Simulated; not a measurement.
**H2O (triplet): trial inputs and their diagnosis at distance H1–H2 along a hydrogen transfer = 1.031 Å**

2 inputs are run for H2O (triplet) as typed; the log has to tell whether the result can be used and what must change.

Program: an electronic-structure code, Gaussian basis. Level of theory: the settings change from run to run. These are calculated values, not measurements.

11 further runs of the same task are left out: 1 for a mislabelled method, 9 that didn't finish, 1 set aside as unsound or not needed.

**1. The geometry**

The geometry derives from fragments relaxed apart (PBE0/def2-TZVP) and kept rigid, so it is no stationary point. A hydrogen atom is moved between rigid fragments.

3 atoms, charge 0, spin multiplicity 3.

Atoms are counted from 1 here; the program's logs count them from 0.

Bond lengths: H2–O3 1.205 Å.

**2. Input 1**

Contents of in.yaml:

```yaml
crystal:
  periodic: [false, false, false]
  atoms:
    - {symbol: H, position_ang: [0.000000, 0.000000, -1.089000]}
    - {symbol: H, position_ang: [0.000000, 0.000000, -0.058000]}
    - {symbol: O, position_ang: [0.000000, 0.000000, 1.147000]}
basis:
  gaussian: {orbitals: def2-SVP}
magnetization: {spin_polarized: false, initial_magnetization: 2}
hamiltonian: {pseudopotentials: {relativity: none}}
correlation: {method: ccsd_t, frozen_orbitals: {H: 20}}
output: {forces: true}
```

Launch:

```
$ dft run in.yaml --threads 1 --pin off --events-out ev --progress --plain --max-ram 2393MiB
```

Output:

```text
Functional definition: HF
  name "HF"
  cite "Fock, Z. Phys. 61, 126 (1930) doi:10.1007/BF01340294"
  parent pbe
  exchange = exact_x
  correlation = 0
Error: "frozen_orbitals" has no count for O
```

It took 0.03 s on 1 thread of Arm Neoverse V2, shared host.

**Diagnosis.** The run was refused. The frozen-orbital counts are incomplete or too large. Cure: leave frozen_orbitals out, or give each element a count that its core has.

**3. Input 2**

Contents of in.yaml:

```yaml
crystal:
  periodic: [false, false, false]
  atoms:
    - {symbol: H, position_ang: [0.000000, 0.000000, -1.089000]}
    - {symbol: H, position_ang: [0.000000, 0.000000, -0.058000]}
    - {symbol: O, position_ang: [0.000000, 0.000000, 1.147000]}
basis:
  gaussian: {orbitals: def2-mTZVP}
magnetization: {spin_polarized: false, initial_magnetization: 2}
correlation: {method: ccsdtqp, electrons: outside_noble_gas}
accuracy: high
output: {forces: true}
```

Launched as before.

Output:

```text
Error: YAML parse error: error: line 10 column 23: unknown variant `ccsdtqp`, expected one of mp2, rpa, ccsd, ccsd_t, bccd, bccd_t, ccsdt, ccsdt_q, ccsdt_q_b, ccsdtq, fci, sc_nevpt2, fic_nevpt4_sd, fic_mrcisd_q, fic_mrcisd_q_relaxed
  --> <input>:10:23
   |
 8 |   gaussian: {orbitals: def2-mTZVP}
 9 | magnetization: {spin_polarized: false, initial_magnetization: 2}
10 | correlation: {method: ccsdtqp, electrons: outside_noble_gas}
   |                       ^ unknown variant `ccsdtqp`, expected one of mp2, rpa, ccsd, ccsd_t, bccd, bccd_t, ccsdt, ccsdt_q, ccsdt_q_b, ccsdtq, fci, sc_nevpt2, fic_nevpt4_sd, fic_mrcisd_q, fic_mrcisd_q_relaxed
11 | accuracy: high
12 | output: {forces: true}
   |
```

It took 0.03 s on 1 thread of Arm Neoverse V2, shared host.

**Diagnosis.** The run was refused. The method's name isn't one that the program knows. Cure: name one from the list in the message.

**4. Summary**

```
input                     level    ended                                                  cause    time
    1  CCSD(T) on ROHF/def2-SVP  refused  the frozen-orbital counts are incomplete or too large  0.03 s
    2      'ccsdtqp'/def2-mTZVP  refused     the method's name isn't one that the program knows  0.03 s
```

2 refused.
